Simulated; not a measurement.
According to r²SCAN (plane waves, PAW), Bi in the A7 (α-As type) structure (R-3m) relaxes to a = 4.534 Å, c = 12.374 Å.

Electronic character: no gap, with almost no states at the Fermi level (zero-gap or semimetallic). HSE06 on the same cell gives 0.09 eV (a hybrid on a coarse mesh can open a false gap in a semimetal). Gap from r²SCAN with spin–orbit coupling: none (metallic).

The bulk modulus is 24.3 GPa. The relaxed-ion elastic constants in GPa are C11 = 69.7, C12 = 25.6, C13 = 19.9, C14 = -6.9, C33 = 25.4, C44 = 10.5. The elastic constants imply a Debye temperature near 117 K. The highest mode at Γ lies at 114 cm^-1.

Measured, for comparison: V (Å³/atom) 35.13 [static lattice; 0 K; as given in K. Lejaeghere, V. Van Speybroeck, G. Van Oost et al., Critical reviews in solid state and materials sciences (2013), arXiv:1204.2733] against 36.71; B₀ (GPa) 32.1 [static lattice; 0 K; as given in K. Lejaeghere, V. Van Speybroeck, G. Van Oost et al., Critical reviews in solid state and materials sciences (2013), arXiv:1204.2733] against 24.3; C11 (GPa) 69.3 [0 K or low temperature; 4 K; as given in B. Arnaud, S. Lebègue, G. Raffy, Physical review. B. (2016), arXiv:1602.08959] against 69.7. The calculation is for a static lattice.

The r²SCAN relaxation kept the symmetry of its start; of distortions, only those at the zone centre were tested. As this level gives no gap, shear constants depend on the k-mesh and smearing (Fermi–Dirac, 0.1 eV here). As this level gives no gap, phonon frequencies hold no LO–TO term and depend on the k-mesh and smearing (Fermi–Dirac, 0.1 eV here). Axis ratios of metals converge slowly with the k-mesh, so a and c are less sure than the volume. Spin–orbit coupling is left out wherever it is not named.

Potentials: the later of the program's two PAW sets.
